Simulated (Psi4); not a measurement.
# CClF3 (SMILES FC(F)(F)Cl): wB97X-V/def2-SVPD

Aim: the vertical ionisation energy of CClF3 at wB97X-V/def2-SVPD, from 2 runs. 

The calculation is run with Psi4 1.11.

1 further run of the same task is left out (set aside as unsound or not needed).

**The experiment to reproduce.**

NIST CCCBDB quotes, for the gas: dipole moment 0.5 D.

The results are compared with them further down.

## (1) The structure to begin with

The species is CClF3 (5 atoms), meant as a singlet with charge 0. As SMILES, `FC(F)(F)Cl`. The coordinates come from a PBE0-D4/def2-TZVP relaxation.

Bond lengths: F1–C2 1.322 Å, C2–F3 1.322 Å, C2–F4 1.322 Å, C2–Cl5 1.756 Å. Angles: F1–C2–F3 108.7°, F1–C2–F4 108.7°, F1–C2–Cl5 110.2°, F3–C2–F4 108.7°, F3–C2–Cl5 110.2°, F4–C2–Cl5 110.2°.

## (2) The energy at wB97X-V/def2-SVPD

The input, cclf3.json:

```json
{
  "schema_name": "qcschema_input",
  "schema_version": 1,
  "molecule": {
    "schema_name": "qcschema_molecule",
    "schema_version": 2,
    "symbols": ["F", "C", "F", "F", "Cl"],
    "geometry": [0.40383447, 0.03609377, 2.50596581, -0.0041574, -0.15590241, 0.04932185, -2.36140177, -0.89686402, -0.31577324, 1.5338907, -1.8878364, -0.88533669, 0.52213133, 2.76523624, -1.4324124],
    "molecular_charge": 0,
    "molecular_multiplicity": 1,
    "fix_symmetry": "c1",
    "fix_com": true,
    "fix_orientation": true
  },
  "driver": "energy",
  "model": {
    "method": "wb97x-v",
    "basis": "def2-SVPD"
  },
  "keywords": {
    "puream": true,
    "e_convergence": 1e-09,
    "d_convergence": 1e-08,
    "scf_type": "pk",
    "dft_radial_points": 99,
    "dft_spherical_points": 590
  }
}
```

Started as:

```bash
$ psi4 --qcschema cclf3.json -n 1 --memory 1600MB
```

stdout:

```text
[...]
  Running in c1 symmetry.
[...]
  Nuclear repulsion =  251.228625154447599
[...]
  Multiplicity = 1
[...]
  Nalpha       = 25
  Nbeta        = 25
[...]
    Number of basis functions: 116
[...]
   @RKS iter   1:  -797.15580626557505    3.93555e-02   5.10428e-03 ADIIS/DIIS
[...]
   @RKS iter  11:  -797.28562539533937   -3.06954e-12   5.28097e-09 DIIS
[...]
    Orbital Energies [Eh]
    ---------------------
    Doubly Occupied:
       1A   -101.549812     2A    -24.846811     3A    -24.846799
       4A    -24.846786     5A    -10.614176     6A     -9.611703
       7A     -7.374754     8A     -7.363277     9A     -7.363277
      10A     -1.486595    11A     -1.385853    12A     -1.385832
      13A     -1.036990    14A     -0.844614    15A     -0.760591
      16A     -0.760584    17A     -0.726112    18A     -0.627622
      19A     -0.627621    20A     -0.590361    21A     -0.590353
      22A     -0.562319    23A     -0.542041    24A     -0.466617
      25A     -0.466616
[...]
  @RKS Final Energy:  -797.28562539533937
   => Energetics <=
    Nuclear Repulsion Energy =            251.2286251544475988
    One-Electron Energy =               -1602.0907596565266431
    Two-Electron Energy =                 601.1769776214694048
    DFT Exchange-Correlation Energy =     -47.8053961587690708
    Empirical Dispersion Energy =           0.0000000000000000
    VV10 Nonlocal Energy =                  0.2049276440393965
    Total Energy =                       -797.2856253953393662
[...]
 Multipole Moments:
 ------------------------------------------------------------------------------------
     Multipole            Electronic (a.u.)      Nuclear  (a.u.)        Total (a.u.)
 ------------------------------------------------------------------------------------
 L = 1.  Multiply by 2.5417464519 to convert [e a0] to [Debye]
 Dipole X            :         -5.0155281            5.0381988            0.0226707
 Dipole Y            :        -21.2106704           21.3361418            0.1254713
 Dipole Z            :         12.2478140          -12.3113768           -0.0635627
 Magnitude           :                                                    0.1424684
[...]
```

The result, in JSON:

```text
{
 "driver": "energy",
 "model": {
  "method": "wb97x-v",
  "basis": "def2-SVPD"
 },
 "success": true,
 "return_result": -797.2856253953394,
 "properties": {
  "calcinfo_nbasis": 116,
  "calcinfo_nmo": 116,
  "calcinfo_nalpha": 25,
  "calcinfo_nbeta": 25,
  "calcinfo_natom": 5,
  "nuclear_repulsion_energy": 251.2286251544476,
  "return_energy": -797.2856253953394,
  "scf_one_electron_energy": -1602.0907596565266,
  "scf_two_electron_energy": 601.1769776214694,
  "scf_vv10_energy": 0.20492764403939645,
  "scf_xc_energy": -47.80539615876907,
  "scf_dipole_moment": [0.022670685467544693, 0.12547132829219265, -0.06356273253311961],
  "scf_total_energy": -797.2856253953394,
  "scf_iterations": 11
 }
}
```

Wall time 75 s (1 thread of AMD EPYC 7R43 (Zen 3), shared host); peak memory 0.84 GiB.

## (3) The doublet cation

The input, job.in:

```
memory 1600 mb

molecule {
  1 2
  F
  C 1 r2
  F 2 r3 1 a3
  F 2 r4 1 a4 3 d4
  Cl 2 r5 1 a5 3 d5

  r2 = 1.321717
  r3 = 1.32177
  a3 = 108.70687
  r4 = 1.321754
  a4 = 108.70932
  d4 = -118.17671
  r5 = 1.755526
  a5 = 110.225
  d5 = 120.90719
  symmetry c1
  no_reorient
  no_com
}

set globals {
  basis def2-SVPD
  reference uks
  puream true
  e_convergence 1e-09
  d_convergence 1e-08
  scf_type pk
  dft_radial_points 99
  dft_spherical_points 590
  maxiter 100
}

e, wfn = energy('wb97x-v', return_wfn=True)
print_variables()
```

Started as:

```bash
$ psi4 -n 1 job.in job.out
```

job.out:

```text
[...]
  Running in c1 symmetry.
[...]
  Nuclear repulsion =  251.228641838567256
[...]
  Multiplicity = 2
[...]
  Nalpha       = 25
  Nbeta        = 24
[...]
    Number of basis functions: 116
[...]
   @UKS iter   1:  -796.63623434311614    5.58928e-01   5.45400e-03 DIIS/ADIIS
[...]
   @UKS iter  17:  -796.80247139122741   -1.76215e-11   9.29452e-09 DIIS
[...]
   @S^2 Observed:                7.529360071E-01
[...]
    Orbital Energies [Eh]
    ---------------------
    Alpha Occupied:
       1A   -101.957432     2A    -25.093888     3A    -25.085616
       4A    -25.078047     5A    -10.873561     6A    -10.013475
       7A     -7.783174     8A     -7.770442     9A     -7.759366
      10A     -1.724890    11A     -1.624790    12A     -1.616972
      13A     -1.399668    14A     -1.095209    15A     -1.006601
      16A     -0.999366    17A     -0.992688    18A     -0.882973
      19A     -0.861615    20A     -0.848174    21A     -0.833577
      22A     -0.820406    23A     -0.809873    24A     -0.790938
      25A     -0.788336
    Alpha Virtual:
[...]
  @UKS Final Energy:  -796.80247139122741
   => Energetics <=
    Nuclear Repulsion Energy =            251.2286418385672562
    One-Electron Energy =               -1587.7963822308120143
    Two-Electron Energy =                 587.1620873812855734
    DFT Exchange-Correlation Energy =     -47.5991840881408166
    Empirical Dispersion Energy =           0.0000000000000000
    VV10 Nonlocal Energy =                  0.2023657078726560
    Total Energy =                       -796.8024713912274137
[...]
 Multipole Moments:
 ------------------------------------------------------------------------------------
     Multipole            Electronic (a.u.)      Nuclear  (a.u.)        Total (a.u.)
 ------------------------------------------------------------------------------------
 L = 1.  Multiply by 2.5417464519 to convert [e a0] to [Debye]
 Dipole X            :          0.6123621            0.7724542            1.3848162
 Dipole Y            :          0.3274010            0.4624747            0.7898757
 Dipole Z            :          0.2564745            0.3316778            0.5881523
 Magnitude           :                                                    1.6992771
[...]
```

Wall time 2.2 min (1 thread of AMD EPYC 7R43 (Zen 3), shared host); peak memory 0.84 GiB.

## (4) Outcome

Level: wB97X-V/def2-SVPD.

| quantity | value |
| --- | --- |
| singlet CClF3: total energy | -797.28563 Eh |
| singlet CClF3: dipole moment | 0.36 D |
| singlet CClF3: HOMO energy | -12.70 eV |
| singlet CClF3: LUMO energy | 1.89 eV |
| singlet CClF3: HOMO–LUMO gap | 14.59 eV |
| doublet cation: total energy | -796.80247 Eh |
| doublet cation: HOMO energy (highest over α and β) | -21.20 eV |
| doublet cation: LUMO energy (lowest over α and β) | -13.60 eV |
| doublet cation: ⟨S²⟩ | 0.753 |
| vertical ionisation energy (to the doublet cation) | 13.147 eV |

Removing an electron at fixed nuclei costs 13.15 eV (1269 kJ/mol). The negative HOMO energy of the first species, 12.70 eV, lies 0.45 eV below that difference. At wB97X-V/def2-SVPD: The measured dipole moment is 0.50 D (NIST CCCBDB); the computed value is 0.14 D (28 %) too low.
